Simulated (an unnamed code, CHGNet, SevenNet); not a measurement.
**1T (CdI2-type) PdTe2, equilibrium volume per atom**

Reference value: 24.14 Å³/atom (measured, temperature not stated, not corrected to a static lattice, from a published cell, pressure not stated; as tabulated in Pelayo et al. (2023), arXiv:2312.15371).

### Question
What do CHGNet 0.3.0, SevenNet-0, SevenNet-l3i5, LDA, PBE, PBEsol, PBEsol+SOC, PBE-D3(BJ), PBE-D4, rVV10 give, and how far is each from the reference?

### Answer

```
level (code)         value (Å³/atom)  difference (%)
-------------------  ---------------  --------------
CHGNet 0.3.0                   25.47            +5.5
SevenNet-0                     25.64            +6.2
SevenNet-l3i5                  25.29            +4.8
LDA (unnamed code)                   23.37            -3.2
PBE (unnamed code)                   25.31            +4.8
PBEsol (unnamed code)                23.89            -1.0
PBEsol+SOC (unnamed code)            23.98            -0.7
PBE-D3(BJ) (unnamed code)            23.86            -1.2
PBE-D4 (unnamed code)                23.98            -0.7
rVV10 (unnamed code)                 26.12            +8.2
```

The levels aren't ranked against this reference (sources at odds).

The reference isn't brought to a static lattice, while the calculations are for one, so the differences are not the levels' errors alone. A static lattice is as a rule a little smaller than the measured one.  LDA: LDA has no dispersion term either, though it tends to give short spacings of layers, chains or molecules. PBE, PBEsol, PBEsol+SOC: the cell comes from a level without a dispersion term, which matters for the spacing of layers, chains or molecules. Cutoffs and k meshes differ between the levels. The unnamed code's density-functional and Hartree–Fock values are scalar-relativistic unless marked +SOC, with PAW data made under PBE.

Machine-learned potentials (CHGNet 0.3.0, SevenNet-0, SevenNet-l3i5) are trained on DFT data: a solid inside that data is no test of them.

Differences are worked out from the printed values.

The unnamed code is a first-principles code.
